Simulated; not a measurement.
A calculation on rock-salt RbCl returned lattice constant a 6.588 Å, formation enthalpy -2.103 eV/atom.

For reference: lattice constant a 6.532 Å (measured, low temperature, no zero-point or thermal correction; as tabulated in Doll and Stoll (1998), arXiv:cond-mat/9801031); formation enthalpy -2.26 eV/atom (measured, 298 K, not corrected to a static lattice; as tabulated in Zhang et al. (2018), doi:10.1038/s41524-018-0065-z).

**Question.** Which level of theory produced these numbers?
(A) LDA
(B) HSE06
(C) PBE-D3(BJ)
(D) PBEsol

**Answer.** C, PBE-D3(BJ)

The others give: LDA 6.377 Å, -2.117 eV/atom; HSE06 6.659 Å, -2.075 eV/atom; PBEsol 6.543 Å, -1.989 eV/atom.

Unless a cell is named, each level is at its own relaxed cell (HSE06 36.92, LDA 32.42, PBE-D3(BJ) 35.74, PBEsol 35.02 Å³/atom).

Caveats: hybrids on metals are sensitive to the k mesh and can open a false gap (HSE06). The program's density-functional and Hartree–Fock values are scalar-relativistic unless marked +SOC, with PAW data made under PBE.
